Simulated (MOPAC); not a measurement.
Input file for MOPAC: PM6 on PH3 (SMILES P), a point of a bond scan (R = 1.703 Å).

```
PM6 1SCF PRECISE CHARGE=0 THREADS=1
H3P

P     -0.00103210 1     0.00010287 1     0.12823017 1
H     -0.57688928 1     1.30543424 1    -0.80076963 1
H      1.19074613 1    -0.12373938 1    -0.63150938 1
H     -0.69435148 1    -0.96568273 1    -0.64600679 1
```

It printed:

```
*******************************************************************************
 **                                                                           **
 **                              MOPAC v23.2.5                                **
 **                                                                           **
 *******************************************************************************
 ** MOPAC's Digital Object Identifier: https://doi.org/10.5281/zenodo.6511958 **
 **                                                                           **
 ** Please cite the open-source release paper for use of this MOPAC version:  **
 ** J. E. Moussa and J. J. P. Stewart (2026)                                  **
 ** MOPAC: An open-source semiempirical molecular orbital program             **
 ** J. Open Source Softw., 11(119), 8025, https://doi.org/10.21105/joss.08025 **
 *******************************************************************************

                              PM6 CALCULATION RESULTS

 *******************************************************************************
 *  PM6        - The PM6 Hamiltonian to be used
 *
 *
 *
 *                 CHARGE ON SYSTEM = 0
 *
 *
 *
 *  PRECISE    - TIGHTER CRITERIA TO BE USED
 *  1SCF       - DO 1 SCF AND THEN STOP
 *  THREADS=1  - MULTI-THREADING NOT USED
 *  T=         - A TIME OF 172800.0 SECONDS REQUESTED
 *  DUMP=N     - RESTART FILE WRITTEN EVERY 7200.0 SECONDS REQUESTED
 *******************************************************************************
PM6 1SCF PRECISE CHARGE=0 THREADS=1
 H3P

   ATOM   CHEMICAL          X               Y               Z
  NUMBER   SYMBOL      (ANGSTROMS)     (ANGSTROMS)     (ANGSTROMS)

     1       P         -0.00103210  *   0.00010287  *   0.12823017  *
     2       H         -0.57688928  *   1.30543424  *  -0.80076963  *
     3       H          1.19074613  *  -0.12373938  *  -0.63150938  *
     4       H         -0.69435148  *  -0.96568273  *  -0.64600679  *



          CARTESIAN COORDINATES

    NO.       ATOM           X           Y           Z

     1         P         -0.0010      0.0001      0.1282
     2         H         -0.5769      1.3054     -0.8008
     3         H          1.1907     -0.1237     -0.6315
     4         H         -0.6944     -0.9657     -0.6460

 General Reference for PM6:
 "Optimization of Parameters for Semiempirical Methods V: Modification of NDDO Approximations
 and Application to 70 Elements", J. J. P. Stewart, J. Mol. Mod., 13, 1173-1213 (2007)
 URL: https://link.springer.com/article/10.1007/s00894-007-0233-4

           Empirical Formula: H3 P  =     4 atoms



      MOLECULAR POINT GROUP   :   Cs


      RHF CALCULATION, NO. OF DOUBLY OCCUPIED LEVELS = 4


 -------------------------------------------------------------------------------
 PM6 1SCF PRECISE CHARGE=0 THREADS=1
 H3P



     1SCF WAS SPECIFIED, SO BFGS WAS NOT USED
     SCF FIELD WAS ACHIEVED


                              PM6 CALCULATION
                                                       MOPAC v23.2.5 Linux




          FINAL HEAT OF FORMATION =         20.39674 KCAL/MOL =      85.33995 KJ/MOL


          COSMO AREA              =         64.21 SQUARE ANGSTROMS
          COSMO VOLUME            =         46.04 CUBIC ANGSTROMS

          IONIZATION POTENTIAL    =         10.114996 EV
          HOMO LUMO ENERGIES (EV) =        -10.115  2.629
          NO. OF FILLED LEVELS    =          4
          MOLECULAR WEIGHT        =         33.9975         POINT GROUP:  Cs

          MOLECULAR DIMENSIONS (Angstroms)

            Atom       Atom       Distance
            H     3    H     2     2.27941
            H     4    H     2     1.84075
            P     1    H     3     0.81233


          SCF CALCULATIONS        =          1





   ATOM   CHEMICAL          X               Y               Z
  NUMBER   SYMBOL      (ANGSTROMS)     (ANGSTROMS)     (ANGSTROMS)

     1       P         -0.00103210  *   0.00010287  *   0.12823017  *
     2       H         -0.57688928  *   1.30543424  *  -0.80076963  *
     3       H          1.19074613  *  -0.12373938  *  -0.63150938  *
     4       H         -0.69435148  *  -0.96568273  *  -0.64600679  *

                             CARTESIAN COORDINATES

   1    P       -0.001032100     0.000102870     0.128230170
   2    H       -0.576889280     1.305434240    -0.800769630
   3    H        1.190746130    -0.123739380    -0.631509380
   4    H       -0.694351480    -0.965682730    -0.646006790


           Empirical Formula: H3 P  =     4 atoms



      MOLECULAR POINT GROUP   :   Cs


                  EIGENVALUES
 -21.27044 -14.04448 -12.78218 -10.11500   2.62932   4.08466   4.91411 136.23923
 136.28247 136.44279 136.76057 136.89112


              NET ATOMIC CHARGES AND DIPOLE CONTRIBUTIONS

  ATOM NO.   TYPE          CHARGE      No. of ELECS.   s-Pop       p-Pop       d-Pop
    1          P          -0.056668        5.0567     1.67718     3.36992     0.00956
    2          H           0.033406        0.9666     0.96659
    3          H           0.011631        0.9884     0.98837
    4          H           0.011631        0.9884     0.98837
 DIPOLE           X         Y         Z       TOTAL
 POINT-CHG.    -0.065     0.149    -0.235     0.285
 HYBRID         0.116    -0.230    -1.727     1.746
 SUM            0.052    -0.082    -1.962     1.964


          ATOMIC ORBITAL ELECTRON POPULATIONS

     Atom    s        px        py        pz      x^2-y^2     xz        z^2       yz        xy
    1  P   1.67718   0.99266   0.99918   1.37808   0.00173   0.00313   0.00003   0.00303   0.00164
    2  H   0.96659
    3  H   0.98837
    4  H   0.98837

 **********************
 *                    *
 * JOB ENDED NORMALLY *
 *                    *
 **********************




 == MOPAC DONE ==
```

The run finished.

Cost: about 0.03 core-seconds (a rough figure).
